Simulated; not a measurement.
Mg2Si: computed property card

Mg$_{2}$Si:
```
Mg2Si
1.0
    0.00000     3.16294     3.16294
    3.16294     0.00000     3.16294
    3.16294     3.16294     0.00000
Si Mg
1 2
Direct
  0.00000   0.00000   0.00000
  0.25000   0.25000   0.25000
  0.75000   0.75000   0.75000
```

Space group Fm-3m (No. 225), fluorite or antifluorite type; conventional cell a = 6.326 Å, b = 6.326 Å, c = 6.326 Å, α = 90.00°, β = 90.00°, γ = 90.00°.

Method: PBEsol in a plane-wave PAW code. Geometry: relaxed at this level of theory. Other levels are named where they apply.

### Cell and energy

```json
{
 "volume_per_atom": "21.10 Å³",
 "density": "2.01 g/cm³",
 "Formation energy from the elements (no fitted shifts)": "-0.16 eV/atom"
}
```

### Electronic structure

```json
{
 "band_gap": "0.11 eV (indirect)",
 "valence_band_maximum": "at Γ",
 "conduction_band_minimum": "at X (3 equivalent valleys)",
 "smallest_direct_gap_on_the_standard_path": "1.87 eV",
 "electron_effective_mass": "0.18, 0.18, 0.58 mₑ (principal values)",
 "Weight of the conduction-edge state by species (Voronoi cells)": "Mg 75 %, Si 25 %",
 "Hole effective mass, band 1 of 3 at the edge": "0.34 along [100], 9.1 along [110], 0.95 along [111] (mₑ)",
 "Hole effective mass, band 2 of 3 at the edge": "0.34 along [100], 0.34 along [110], 0.95 along [111] (mₑ)",
 "Hole effective mass, band 3 of 3 at the edge": "0.15 along [100], 0.10 along [110], 0.094 along [111] (mₑ)",
 "Weight of the valence-edge state by species (Voronoi cells)": "Si 70 %, Mg 30 %",
 "HSE06 gap on the PBEsol cell": "0.56 eV"
}
```

### Mechanics

```json
{
 "Bulk modulus (Birch–Murnaghan fit)": "56.0 GPa",
 "Pressure derivative B′": "4.0",
 "Elastic constants (relaxed ions, GPa)": "C11 = 119, C12 = 24.6, C44 = 46.3",
 "mechanical_stability": "stable (all eigenvalues of C positive)",
 "hill_bulk_and_shear_moduli": "56.1 and 46.7 GPa",
 "Young's modulus": "110 GPa",
 "Poisson's ratio": "0.17",
 "debye_temperature_from_the_elastic_constants": "571 K"
}
```

Measured values beside these (the calculation is for a static lattice, so differences also hold thermal and zero-point effects unless the basis says static lattice):

| quantity | measured | PBEsol | basis and source |
|---|---|---|---|
| gap (eV) | 0.77 | 0.11; HSE06 0.56 | indirect, Γ–X; temperature not stated; as given in Byungki Ryu, Sungjin Park, Eun-Ae Choi et al., Journal of the Korean Physical Society (2019), arXiv:1905.06140 |
| B₀ (GPa) | 55.0 | 56.0 | temperature not stated; sources disagree; as given in M. Råsander, M. A. Moram, The Journal of Chemical Physics (2015), arXiv:1505.02379 |
| C11 (GPa) | 121 | 119 | temperature not stated; as given in M. Råsander, M. A. Moram, The Journal of Chemical Physics (2015), arXiv:1505.02379 |
| C12 (GPa) | 22.0 | 24.6 | temperature not stated; as given in M. Råsander, M. A. Moram, The Journal of Chemical Physics (2015), arXiv:1505.02379 |
| C44 (GPa) | 46.0 | 46.3 | temperature not stated; as given in M. Råsander, M. A. Moram, The Journal of Chemical Physics (2015), arXiv:1505.02379 |
| ΔH_f (eV/atom) | -0.27 | -0.16 | room temperature; 298 K; as given in Amanda Wang, Ryan Kingsbury, Matthew McDermott et al., Scientific Reports (2021), doi:10.1038/s41598-021-94550-5 |

The cell was relaxed with PBEsol under the symmetry of its start. The references are the lowest solids computed at this level, not always the standard phases.

Potentials: the later of the program's two PAW sets.
